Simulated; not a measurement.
# How well does each level of theory give the enthalpy of formation of CsCl-type CsI?

Reference value: -1.795 eV/atom (measured, 298 K, copied from a table, unchecked, not corrected to a static lattice; as tabulated in Wang et al. (2021), doi:10.1038/s41598-021-94550-5).

Question: Put these levels in order of the enthalpy of formation that they give for CsCl-type CsI, smallest first: HSE06, LDA, r²SCAN.

Answer: r²SCAN (-1.780 eV/atom), HSE06 (-1.679 eV/atom), LDA (-1.589 eV/atom)

Differences against the reference: LDA +0.206 eV/atom, r²SCAN +0.015 eV/atom, HSE06 +0.116 eV/atom.

The measured value isn't corrected to a static lattice, so vibrations enter the comparison.  Density-functional levels without +SOC have no spin–orbit coupling, which shifts binding energies of heavy elements. The formation enthalpies are taken against bcc Cs and solid iodine. HSE06: bcc Cs is a metal, and hybrids on metals are sensitive to the k mesh and can open a false gap. Each level is taken at its own relaxed cell. The program's density-functional and Hartree–Fock values are scalar-relativistic unless marked +SOC, with PAW data made under PBE.

Differences are worked out from the printed values.
